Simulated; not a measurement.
KNbO₃ (cubic perovskite): measured values beside static-lattice DFT from the program (plane waves, PAW), each functional on its own relaxed cell.

Basis and source of the measured values:
- a, V: high temperature; as given in Yubo Zhang, Jianwei Sun, John P. Perdew et al., Physical review. B. (2017), arXiv:1702.04817

```tsv
quantity	measured	LDA	PBEsol	r²SCAN
a (Å)	?	3.954	3.987	3.996
V (Å³/atom)	?	12.36	12.67	12.76
```

Problem. Some entries are withheld; supply them.

Solution. 
- a (Å), measured: 4.020
- V (Å³/atom), measured: 12.99

Where the basis is not the static lattice, differences also hold thermal and zero-point effects, which the calculations leave out.

Not the usual ambient phase: KNbO3, cubic perovskite. Unstable at this level: KNbO3, cubic perovskite with LDA; KNbO3, cubic perovskite with r²SCAN. All cells were relaxed under the symmetry of their starts (and spin orders); stability against distortions was not tested throughout. Rows with no word on spin ran without spin polarisation. Spin–orbit coupling is left out wherever it is not named.

Potentials: the later of the program's two PAW sets.

The program is a plane-wave DFT code.
